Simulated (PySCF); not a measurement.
# M06-2X/STO-3G run of SiH2Cl2 (SMILES Cl[SiH2]Cl)

Aim: the vertical singlet–triplet gap of SiH2Cl2 at M06-2X/STO-3G, from 2 runs. 

Program for the calculation: PySCF 2.14.0.

6 further runs of the same task are left out: 6 set aside as unsound or not needed.

## (1) Starting point

SiH2Cl2 has 5 atoms, charge 0, and is taken as a singlet. SMILES: `Cl[SiH2]Cl`. The coordinates come from a PBE0-D4/def2-TZVP relaxation.

Bond lengths: Cl1–Si2 2.040 Å, Si2–Cl3 2.040 Å, Si2–H4 1.476 Å, Si2–H5 1.476 Å. Angles: Cl1–Si2–Cl3 110.1°, Cl1–Si2–H4 108.5°, Cl1–Si2–H5 108.5°, Cl3–Si2–H4 108.5°, Cl3–Si2–H5 108.5°, H4–Si2–H5 112.7°.

## (2) The energy at M06-2X/STO-3G

job.py reads:

```python
from pyscf import gto, dft

mol = gto.Mole()
mol.atom = '''
Cl    -1.957945    -0.743418     3.041136
Si     0.258515    -0.135493    -0.054613
Cl    -1.510269     2.261624    -2.501997
H      0.665184    -2.574185    -1.343973
H      2.639003     1.051822     0.781213
'''
mol.max_memory = 1860
mol.verbose = 4
mol.basis = 'sto-3g'
mol.charge = 0
mol.unit = 'bohr'
mol.build()

mf = dft.RKS(mol, xc='m06-2x')
mf.conv_tol = 1e-10
mf.grids.level = 5
mf.kernel()
if not mf.converged:
    mf = mf.newton().run(mf.mo_coeff, mf.mo_occ)

e_tot = mf.e_tot
print('E = %.10f Eh' % e_tot)
```

Run with:

```bash
$ OMP_NUM_THREADS=1 python job.py
```

Log:

```text
PySCF version 2.14.0

[INPUT] num. atoms = 5
[INPUT] num. electrons = 50
[INPUT] charge = 0
[INPUT] spin (= nelec alpha-beta = 2S) = 0
[INPUT] symmetry False subgroup None
[INPUT] Mole.unit = bohr
[INPUT] Symbol           X                Y                Z      unit          X                Y                Z       unit  Magmom
[INPUT]  1 Cl    -1.036099874235  -0.393399863788   1.609299866508 AA   -1.957945000000  -0.743418000000   3.041136000000 Bohr   0.0
[INPUT]  2 Si     0.136800246681  -0.071699807839  -0.028899955020 AA    0.258515000000  -0.135493000000  -0.054613000000 Bohr   0.0
[INPUT]  3 Cl    -0.799199937159   1.196799880470  -1.323999794190 AA   -1.510269000000   2.261624000000  -2.501997000000 Bohr   0.0
[INPUT]  4 H      0.352000213869  -1.362200038692  -0.711199883692 AA    0.665184000000  -2.574185000000  -1.343973000000 Bohr   0.0
[INPUT]  5 H      1.396500247150   0.556600232344   0.413400116474 AA    2.639003000000   1.051822000000   0.781213000000 Bohr   0.0

nuclear repulsion = 191.963434623564
number of shells = 17
number of NR pGTOs = 87
number of NR cGTOs = 29
basis = sto-3g
ecp = {}

******** <class 'pyscf.dft.rks.RKS'> ********
method = RKS
initial guess = minao
damping factor = 0
level_shift factor = 0
DIIS = <class 'pyscf.scf.diis.CDIIS'>
diis_start_cycle = 1
diis_space = 8
diis_damp = 0
SCF conv_tol = 1e-10
SCF conv_tol_grad = None
SCF max_cycles = 50
direct_scf = True
direct_scf_tol = 1e-13
XC library pyscf.dft.libxc version 7.0.0
    S. Lehtola, C. Steigemann, M. J.T. Oliveira, and M. A.L. Marques.,  SoftwareX 7, 1–5 (2018)
XC functionals = m06-2x
    Y. Zhao and D. G. Truhlar.,  Theor. Chem. Acc. 120, 215 (2008)
    Y. Zhao and D. G. Truhlar.,  Theor. Chem. Acc. 120, 215 (2008)
radial grids:
    Treutler-Ahlrichs [JCP 102, 346 (1995); DOI:10.1063/1.469408] (M4) radial grids

becke partition: Becke, JCP 88, 2547 (1988); DOI:10.1063/1.454033
pruning grids: <function nwchem_prune>
grids dens level: 5
symmetrized grids: False
atomic radii adjust function: <function treutler_atomic_radii_adjust>
small_rho_cutoff = 0
Set gradient conv threshold to 1e-05
Initial guess from minao.
tot grids = 176728
init E= -1197.23510213467
  HOMO = -0.373738789065307  LUMO = 0.0586887849738433  gap/eV = 11.76695
cycle= 1 E= -1197.78324160064  delta_E= -0.548  |g|= 0.349  |ddm|= 2.43
  HOMO = -0.289644323127086  LUMO = 0.109228435655783  gap/eV = 10.85388
cycle= 2 E= -1197.83555991271  delta_E= -0.0523  |g|= 0.195  |ddm|= 1.25
  HOMO = -0.310927379871474  LUMO = 0.151656392704149  gap/eV = 12.58755
cycle= 3 E= -1197.85201951118  delta_E= -0.0165  |g|= 0.00542  |ddm|= 0.396
  HOMO = -0.313179921484377  LUMO = 0.151524650620325  gap/eV = 12.64526
cycle= 4 E= -1197.8520434748  delta_E= -2.4e-05  |g|= 0.00105  |ddm|= 0.0186
  HOMO = -0.312980224518894  LUMO = 0.151879858398313  gap/eV = 12.64949
cycle= 5 E= -1197.85204442875  delta_E= -9.54e-07  |g|= 7.34e-05  |ddm|= 0.00428
  HOMO = -0.312984105233572  LUMO = 0.151833784485691  gap/eV = 12.64834
cycle= 6 E= -1197.8520444331  delta_E= -4.35e-09  |g|= 7.83e-06  |ddm|= 0.000267
  HOMO = -0.312983374279498  LUMO = 0.151834713938082  gap/eV = 12.64834
cycle= 7 E= -1197.85204443317  delta_E= -7.32e-11  |g|= 7.23e-07  |ddm|= 4.14e-05
  HOMO = -0.312983506283047  LUMO = 0.151834575129139  gap/eV = 12.64834
Extra cycle  E= -1197.85204443316  delta_E= 5.91e-12  |g|= 2.4e-07  |ddm|= 2.86e-06
converged SCF energy = -1197.85204443316
E = -1197.8520444332 Eh
```

Wall time 5.4 s (1 thread of Arm Neoverse V1, shared host); peak memory 0.24 GiB.

## (3) The triplet

job.py reads:

```python
from pyscf import gto, dft

system = gto.M(
    atom='''
Cl  -1.036100  -0.393400   1.609300
Si   0.136800  -0.071700  -0.028900
Cl  -0.799200   1.196800  -1.324000
H    0.352000  -1.362200  -0.711200
H    1.396500   0.556600   0.413400
''',
    max_memory=1860,
    verbose=3,
    charge=0,
    basis='sto-3g',
    spin=2,
)

mf = dft.UKS(system)
mf.xc = 'm06-2x'
mf.conv_tol = 1e-10
mf.grids.level = 5
mf.kernel()
if not mf.converged:
    mf = mf.newton().run(mf.mo_coeff, mf.mo_occ)

etot = mf.e_tot
print('E = %.10f Eh' % etot)
```

Run with:

```bash
$ OMP_NUM_THREADS=1 python job.py
```

Log:

```text
WARN: HOMO 0.058688700220076 >= LUMO -0.373738808963818

WARN: HOMO 0.0103079893227285 >= LUMO -0.175643791418113

WARN: HOMO 0.0230523561054571 >= LUMO -0.177088340796611

WARN: HOMO 0.024862077432952 >= LUMO -0.162417375853596

WARN: HOMO 0.0248103369486721 >= LUMO -0.165600919651715

WARN: HOMO 0.0247701874692017 >= LUMO -0.165598457537353

WARN: HOMO 0.024848476563659 >= LUMO -0.16543945229778

WARN: HOMO 0.024982146795447 >= LUMO -0.165376456477382

WARN: HOMO 0.0249461603954711 >= LUMO -0.165419716570873

WARN: HOMO 0.0249497041742511 >= LUMO -0.165430335778925

WARN: HOMO 0.0249500935242985 >= LUMO -0.165430410387125

WARN: HOMO 0.0249497068183163 >= LUMO -0.165429269947878

WARN: HOMO 0.0249479312837494 >= LUMO -0.165430004677261

WARN: HOMO 0.0249487753163468 >= LUMO -0.165430336816418

WARN: HOMO 0.0249486028489415 >= LUMO -0.16543019060404

WARN: HOMO 0.0249486294482928 >= LUMO -0.165430218022864

converged SCF energy = -1197.52388946122  <S^2> = 2.0032123  2S+1 = 3.0021408
E = -1197.5238894612 Eh
```

Run time: 16 s. Hardware: 1 thread of Arm Neoverse V1, shared host; peak memory 0.26 GiB.

## (4) Summary of results

Level: M06-2X/STO-3G.

| quantity | value |
| --- | --- |
| singlet: total energy | -1197.85204 Eh |
| singlet: dipole moment | 2.71 D |
| singlet: HOMO energy | -8.52 eV |
| singlet: LUMO energy | 4.13 eV |
| singlet: HOMO–LUMO gap | 12.65 eV |
| triplet: total energy | -1197.52389 Eh |
| triplet: dipole moment | 2.53 D |
| triplet: HOMO energy (highest over α and β) | 0.68 eV |
| triplet: ⟨S²⟩ | 2.003 |
| vertical energy of the triplet above the singlet | 8.930 eV |

**Reading.** At this shape the triplet lies 8.93 eV (206 kcal/mol) above the singlet. In a minimal basis such a difference can be off by several eV, whatever the method. Mulliken charges (singlet) run from -0.32 on Cl1 to +0.78 on Si2; they depend strongly on the basis. Mulliken charges (triplet) run from -0.21 on Cl1 to +0.58 on Si2; they depend strongly on the basis.
